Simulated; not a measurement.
According to the unnamed program at the LDA level (PAW), Zr in the hcp (Mg type) structure (P6_3/mmc) relaxes to a = 3.143 Å, c = 5.092 Å. Zr has 12 nearest neighbours from 3.13 Å (anticuboctahedral).

Electronic character: metallic (no gap).

The bulk modulus is 101 GPa. The relaxed-ion elastic constants in GPa are C11 = 128, C12 = 89.7, C13 = 81.0, C33 = 176, C44 = 18.0. The elastic constants imply a Debye temperature near 214 K.

Measured, for comparison: V (Å³/atom) 23.18 [static lattice; 0 K; as given in K. Lejaeghere, V. Van Speybroeck, G. Van Oost et al., Critical reviews in solid state and materials sciences (2013), arXiv:1204.2733] against 21.77; B₀ (GPa) 95.9 [static lattice; 0 K; sources disagree; as given in Vázquez-Parga, Fernández-Martínez, Viñes, J. Chem. Theory Comput. (2023), doi:10.1021/acs.jctc.3c00612] against 101; C11 (GPa) 155 [0 K or low temperature; 4 K; as given in Emmanuel Clouet, Physical Review B (2012), arXiv:1210.1082] against 128. The calculation is for a static lattice.

The cell was relaxed with LDA under the symmetry of its start. No spin polarisation was allowed. As this level gives no gap, shear constants depend on the k-mesh and smearing (Fermi–Dirac, 0.1 eV here). Axis ratios of metals converge slowly with the k-mesh, so a and c are less sure than the volume. Spin–orbit coupling is left out wherever it is not named.

Potentials: the later of the program's two PAW sets.
